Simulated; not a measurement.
**C₃H₂N₂: one molecule under many settings**

How do the results and run time of C₃H₂N₂ respond when the settings are drawn wide?

Computed with an electronic-structure code, Gaussian basis. Level: the settings change from run to run.

### 1 The relaxed structure

An earlier PBE0-D4 in a triple-zeta def2 set relaxation fixed the geometry.

SMILES `N#CCC#N`, 7 atoms, charge 0, spin multiplicity 1.

Atoms are counted from 1 here; the program's logs count them from 0.

Bond lengths: N1–C2 1.147 Å, C2–C3 1.458 Å, C3–C4 1.458 Å, C3–H6 1.094 Å, C3–H7 1.094 Å, C4–N5 1.147 Å. Angles: N1–C2–C3 178.6°, C2–C3–C4 112.8°, C2–C3–H6 109.1°, C2–C3–H7 109.1°, C4–C3–H6 109.1°, C4–C3–H7 109.1°, H6–C3–H7 107.3°, C3–C4–N5 178.6°.

### 2 revPBE0/STO-3G

Set apart from the defaults: atoms shaken by 0.08 Å, D4 dispersion.

Input file in.yaml:

```yaml
crystal:
  periodic: [false, false, false]
  atoms:
    - {symbol: N, position_ang: [-0.588181, -1.996380, 0.551235]}
    - {symbol: C, position_ang: [-0.288439, -1.191909, 0.478755]}
    - {symbol: C, position_ang: [-0.124862, 0.294082, 0.396073]}
    - {symbol: C, position_ang: [0.742381, 0.723884, -0.931795]}
    - {symbol: N, position_ang: [1.310974, 0.848193, -2.003376]}
    - {symbol: H, position_ang: [0.387512, 0.783773, 1.171938]}
    - {symbol: H, position_ang: [-1.192899, 0.770312, 0.183714]}
basis:
  gaussian: {orbitals: STO-3G}
hamiltonian: {xc: {name: revPBE0}, dispersion: d4}
output: {forces: true}
```

The run is started by

```console
$ dft run in.yaml --threads 4 --pin off --events-out ev --progress --plain --max-ram 10444MiB
```

What it wrote:

```text
Functional definition: revPBE0
  name "revPBE0"
  cite "Zhang & Yang, Phys. Rev. Lett. 80, 890 (1998) doi:10.1103/PhysRevLett.80.890"
  cite "Adamo & Barone, J. Chem. Phys. 110, 6158 (1999) doi:10.1063/1.478522"
  cite "Perdew, Burke & Ernzerhof, Phys. Rev. Lett. 77, 3865 (1996) doi:10.1103/PhysRevLett.77.3865"
  parameter a = 0.25
  parameter kappa = 1.245
  parameter beta = 0.06672455060314922
  exchange = (1 - a)*pbe_x(kappa = kappa, mu = beta*pi^2/3) + a*exact_x
  correlation = pbe_c(beta = beta)
373 factors; integrals over basis functions are off by at most 3.2e-5 eV
mean field evaluation 1: about -6021.7104 eV, gradient 4.4e1 eV
mean field evaluation 2: about -6000.7925 eV, gradient 1.0e2 eV
mean field evaluation 4: about -6026.6224 eV, gradient 3.0e0 eV
mean field evaluation 8: about -6026.5575 eV, gradient 1.2e-1 eV
mean field -6026.55754272 eV, -221.4719047474 hartree, gradient 4.8e-6 eV, S^2 0.000000; 0 other end points of the search recorded, 0 dependent functions left out
the calculation of the forces begins
reference -6026.55755688 eV, -221.4719052680 hartree; 17, 17 occupied and 10, 10 virtual orbitals, 373 factors
Total energy: -6026.83448887 eV, -221.4820823307 hartree
Atom 0 at    -0.588181    -1.996380     0.551235 Å, force   -42.739549  -117.884119    10.417662 eV/Å
Atom 1 at    -0.288439    -1.191909     0.478755 Å, force    42.384021   118.793300   -10.110416 eV/Å
Atom 2 at    -0.124862     0.294082     0.396073 Å, force    -1.019075     1.034210    -6.132463 eV/Å
Atom 3 at     0.742381     0.723884    -0.931795 Å, force    -0.560325    -1.443927    -0.211340 eV/Å
Atom 4 at     1.310974     0.848193    -2.003376 Å, force    -1.237052     0.005084     2.628145 eV/Å
Atom 5 at     0.387512     0.783773     1.171938 Å, force     0.839263     0.649565     2.508065 eV/Å
Atom 6 at    -1.192899     0.770312     0.183714 Å, force     2.332717    -1.154114     0.900347 eV/Å
Dipole moment:    -0.152643     0.516125     0.418103 e Å
```

It took 0.35 s on 4 threads of Arm Neoverse V1, shared host.

Largest force 126.533 eV/Å, dipole 3.27 D.

### 3 RPA/aug-cc-pVDZ

Set apart from the defaults: multiplicity 3, the search for lower states set to light.

Input file in.yaml:

```yaml
crystal:
  periodic: [false, false, false]
  atoms:
    - {symbol: N, position_ang: [-0.585513, -2.221524, 0.657657]}
    - {symbol: C, position_ang: [-0.391036, -1.105500, 0.475461]}
    - {symbol: C, position_ang: [-0.162591, 0.319831, 0.272455]}
    - {symbol: C, position_ang: [0.648097, 0.599815, -0.906256]}
    - {symbol: N, position_ang: [1.284279, 0.846981, -1.828594]}
    - {symbol: H, position_ang: [0.333967, 0.733071, 1.155917]}
    - {symbol: H, position_ang: [-1.127204, 0.827317, 0.173349]}
basis:
  gaussian: {orbitals: aug-cc-pVDZ}
magnetization: {spin_polarized: true, initial_magnetization: 2}
hamiltonian: {xc: {name: PBE0}}
correlation: {method: rpa}
scf: {lower_state_search: light}
```

Launched as before.

What it wrote:

```text
Functional definition: PBE0
  name "PBE0"
  cite "Adamo & Barone, J. Chem. Phys. 110, 6158 (1999) doi:10.1063/1.478522"
  cite "Perdew, Burke & Ernzerhof, Phys. Rev. Lett. 77, 3865 (1996) doi:10.1103/PhysRevLett.77.3865"
  parent pbe
  parameter a = 0.25
  parameter kappa = 0.804
  parameter beta = 0.06672455060314922
  exchange = (1 - a)*pbe_x(kappa = kappa, mu = beta*pi^2/3) + a*exact_x
  correlation = pbe_c(beta = beta)
1346 factors; integrals over basis functions are off by at most 1.1e-3 eV
mean field evaluation 1: about -6102.4608 eV, gradient 3.4e1 eV
mean field evaluation 2: about -6102.4655 eV, gradient 3.4e1 eV
mean field evaluation 4: about -6106.8763 eV, gradient 1.5e1 eV
mean field evaluation 8: about -6107.9565 eV, gradient 3.6e-1 eV
mean field evaluation 16: about -6107.9587 eV, gradient 5.6e-2 eV
mean field evaluation 32: about -6108.8602 eV, gradient 3.8e-2 eV
mean field evaluation 64: about -6103.0066 eV, gradient 3.3e1 eV
mean field evaluation 96: about -6108.8602 eV, gradient 4.1e-2 eV
mean field -6108.86050223 eV, -224.4964827224 hartree, gradient 2.5e-6 eV, S^2 2.006950; 6 other end points of the search recorded, 0 dependent functions left out
5 core orbitals not correlated: weight in the atoms' cores, before any rotation towards them, 1.000 or more for the frozen orbitals, at most 0.000 for the correlated occupied ones
reference -6080.05248065 eV, -223.4378074563 hartree; 13, 11 occupied and 115, 117 virtual orbitals, 1346 factors
Total energy: -6105.25560605 eV, -224.3640052316 hartree
```

Run time: 24 s. Hardware: 4 threads of Arm Neoverse V1, shared host; peak memory 0.44 GiB.

⟨S²⟩ 2.007.

### 4 RPBE/def2-SVPD

This run has atoms shaken by 0.03 Å.

Input file in.yaml:

```yaml
crystal:
  periodic: [false, false, false]
  atoms:
    - {symbol: N, position_ang: [-0.556825, -2.205283, 0.606559]}
    - {symbol: C, position_ang: [-0.437512, -1.157113, 0.462515]}
    - {symbol: C, position_ang: [-0.180100, 0.251499, 0.272715]}
    - {symbol: C, position_ang: [0.661947, 0.603298, -0.892415]}
    - {symbol: N, position_ang: [1.327203, 0.811793, -1.876847]}
    - {symbol: H, position_ang: [0.377415, 0.753421, 1.167638]}
    - {symbol: H, position_ang: [-1.122360, 0.866116, 0.194691]}
basis:
  gaussian: {orbitals: def2-SVPD}
hamiltonian: {xc: {name: RPBE}}
```

The command is unchanged.

What it wrote:

```text
Functional definition: RPBE
  name "RPBE"
  cite "Hammer, Hansen & Nørskov, Phys. Rev. B 59, 7413 (1999) doi:10.1103/PhysRevB.59.7413"
  cite "Perdew, Burke & Ernzerhof, Phys. Rev. Lett. 77, 3865 (1996) doi:10.1103/PhysRevLett.77.3865"
  parameter kappa = 0.804
  parameter beta = 0.06672455060314922
  exchange = rpbe_x(kappa = kappa, mu = beta*pi^2/3)
  correlation = pbe_c(beta = beta)
985 factors; their error is unknown
mean field evaluation 1: about -6109.3142 eV, gradient 6.0e1 eV
mean field evaluation 2: about -6081.8042 eV, gradient 1.2e2 eV
mean field evaluation 4: about -6117.0961 eV, gradient 9.9e0 eV
mean field evaluation 8: about -6117.3140 eV, gradient 2.4e-1 eV
mean field evaluation 16: about -6117.2577 eV, gradient 9.4e-5 eV
mean field -6117.25768804 eV, -224.8050736093 hartree, gradient 1.7e-5 eV, S^2 0.000000; 0 other end points of the search recorded, 0 dependent functions left out
reference -6117.25772796 eV, -224.8050750762 hartree; 17, 17 occupied and 99, 99 virtual orbitals, 985 factors
Total energy: -6117.25772796 eV, -224.8050750762 hartree
```

It took 0.7 s on 4 threads of Arm Neoverse V1, shared host.

### 5 BLYP/def2-mTZVP

Set apart from the defaults: charge +1, multiplicity 2, restricted open-shell orbitals, coordinates scaled by 1.25, D3(BJ) dispersion.

Input file in.yaml:

```yaml
crystal:
  periodic: [false, false, false]
  atoms:
    - {symbol: N, position_ang: [-0.731892, -2.776905, 0.822071]}
    - {symbol: C, position_ang: [-0.488795, -1.381875, 0.594327]}
    - {symbol: C, position_ang: [-0.203239, 0.399788, 0.340569]}
    - {symbol: C, position_ang: [0.810121, 0.749769, -1.132820]}
    - {symbol: N, position_ang: [1.605349, 1.058726, -2.285743]}
    - {symbol: H, position_ang: [0.417459, 0.916339, 1.444897]}
    - {symbol: H, position_ang: [-1.409005, 1.034146, 0.216687]}
basis:
  gaussian: {orbitals: def2-mTZVP}
total_charge: 1
magnetization: {spin_polarized: false, initial_magnetization: 1}
hamiltonian: {xc: {name: BLYP}, dispersion: d3bj}
output: {forces: true}
```

Launched as before.

What it wrote:

```text
Functional definition: BLYP
  name "BLYP"
  cite "Becke, Phys. Rev. A 38, 3098 (1988) doi:10.1103/PhysRevA.38.3098"
  cite "Lee, Yang & Parr, Phys. Rev. B 37, 785 (1988) doi:10.1103/PhysRevB.37.785"
  parameter beta = 0.0042
  parameter a = 0.04918
  parameter b = 0.132
  parameter c = 0.2533
  parameter d = 0.349
  exchange = b88_x(beta = beta)
  correlation = lyp_c(a = a, b = b, c = c, d = d)
916 factors; their error is unknown
mean field evaluation 1: about -6094.3094 eV, gradient 6.4e1 eV
mean field evaluation 2: about -5978.0431 eV, gradient 1.9e2 eV
mean field evaluation 4: about -6094.2733 eV, gradient 5.7e1 eV
mean field evaluation 8: about -6103.5873 eV, gradient 2.5e-1 eV
mean field evaluation 16: about -6103.5742 eV, gradient 2.3e-5 eV
mean field evaluation 32: about -6101.5025 eV, gradient 7.1e0 eV
mean field evaluation 64: about -6103.4037 eV, gradient 2.1e-1 eV
mean field evaluation 96: about -6085.6694 eV, gradient 5.8e1 eV
mean field -6103.57420456 eV, -224.3022148664 hartree, gradient 1.8e-6 eV, S^2 0.750000; 10 other end points of the search recorded, 0 dependent functions left out
the calculation of the forces begins
reference -6103.57454903 eV, -224.3022275256 hartree; 17, 16 occupied and 84, 85 virtual orbitals, 916 factors
Total energy: -6103.82214068 eV, -224.3113263508 hartree
Atom 0 at    -0.731892    -2.776905     0.822071 Å, force     1.815232    10.451759    -1.697254 eV/Å
Atom 1 at    -0.488795    -1.381875     0.594327 Å, force    -1.053267    -6.212312     0.970787 eV/Å
Atom 2 at    -0.203239     0.399788     0.340569 Å, force    -0.222881     0.438434     0.373494 eV/Å
Atom 3 at     0.810121     0.749769    -1.132820 Å, force     3.538683     1.323496    -5.135246 eV/Å
Atom 4 at     1.605349     1.058726    -2.285743 Å, force    -5.957411    -2.303866     8.638083 eV/Å
Atom 5 at     0.417459     0.916339     1.444897 Å, force    -1.608259    -1.684405    -3.288392 eV/Å
Atom 6 at    -1.409005     1.034146     0.216687 Å, force     3.487903    -2.013106     0.138529 eV/Å
Dipole moment:    -0.285979     0.562552     0.479225 e Å
```

It took 6 s on 4 threads of Arm Neoverse V1, shared host.

Largest force 10.743 eV/Å.

### 6 r2SCANh/def2-mTZVPP

Input file in.yaml:

```yaml
crystal:
  periodic: [false, false, false]
  atoms:
    - {symbol: N, position_ang: [-0.585513, -2.221524, 0.657657]}
    - {symbol: C, position_ang: [-0.391036, -1.105500, 0.475461]}
    - {symbol: C, position_ang: [-0.162591, 0.319831, 0.272455]}
    - {symbol: C, position_ang: [0.648097, 0.599815, -0.906256]}
    - {symbol: N, position_ang: [1.284279, 0.846981, -1.828594]}
    - {symbol: H, position_ang: [0.333967, 0.733071, 1.155917]}
    - {symbol: H, position_ang: [-1.127204, 0.827317, 0.173349]}
basis:
  gaussian: {orbitals: def2-mTZVPP}
hamiltonian: {xc: {name: r2SCANh}}
```

Same command.

What it wrote:

```text
Functional definition: r2SCANh
  name "r2SCANh"
  cite "Bursch, Neugebauer, Ehlert & Grimme, J. Chem. Phys. 156, 134105 (2022) doi:10.1063/5.0086040"
  cite "Furness, Kaplan, Ning, Perdew & Sun, J. Phys. Chem. Lett. 11, 8208 (2020) doi:10.1021/acs.jpclett.0c02405"
  cite "Furness, Kaplan, Ning, Perdew & Sun, J. Phys. Chem. Lett. 11, 9248 (2020) doi:10.1021/acs.jpclett.0c03077"
  parent r2scan
  parameter a = 0.1
  parameter k0 = 0.174
  parameter k1 = 0.065
  parameter a1 = 4.9479
  exchange = (1 - a)*r2scan_x(k0 = k0, k1 = k1, a1 = a1) + a*exact_x
  correlation = r2scan_c
976 factors; their error is unknown
mean field evaluation 1: about -6112.8960 eV, gradient 5.9e1 eV
mean field evaluation 2: about -6098.0603 eV, gradient 9.9e1 eV
mean field evaluation 4: about -6120.0049 eV, gradient 2.2e0 eV
mean field evaluation 8: about -6120.0276 eV, gradient 4.8e-2 eV
mean field evaluation 16: about -6120.0173 eV, gradient 5.6e-5 eV
mean field -6120.01733120 eV, -224.9064886248 hartree, gradient 5.6e-5 eV, S^2 0.000000; 0 other end points of the search recorded, 0 dependent functions left out
reference -6120.01733903 eV, -224.9064889125 hartree; 17, 17 occupied and 98, 98 virtual orbitals, 976 factors
Total energy: -6120.01733903 eV, -224.9064889125 hartree
```

Run time: 1.5 s. Hardware: 4 threads of Arm Neoverse V1, shared host.

(Continued in part 2 of 2.)
